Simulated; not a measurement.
In plane-wave PAW PBE, SnO2 in the rutile structure (P4_2/mnm) relaxes to a = 4.828 Å, c = 3.238 Å. Sn has 6 nearest neighbours from 2.09 Å (octahedral); O has 3 nearest neighbours from 2.09 Å (trigonal planar). Its formation energy from the elements is -1.60 eV/atom, with no fitted shifts.

The Kohn–Sham gap is 0.68 eV (direct). The valence maximum lies at Γ and the conduction minimum at Γ. The electron mass is 0.16, 0.17, 0.17 mₑ (principal values). The hole mass is 1.9 along z (mₑ).

An equation-of-state fit gives a bulk modulus of 1650 kbar.

Measured, for comparison: a (Å) 4.737 [room temperature; as given in Zenji Hiroi, Progress in Solid State Chemistry (2015), arXiv:1503.02262] against 4.828; c (Å) 3.186 [room temperature; as given in Zenji Hiroi, Progress in Solid State Chemistry (2015), arXiv:1503.02262] against 3.238. The calculation is for a static lattice.

Symmetry was held in the PBE relaxation. The references are the lowest solids computed at this level, not always the standard phases (solids in place of the gases). Spin–orbit coupling is left out wherever it is not named.

Potentials: the later of the program's two PAW sets.
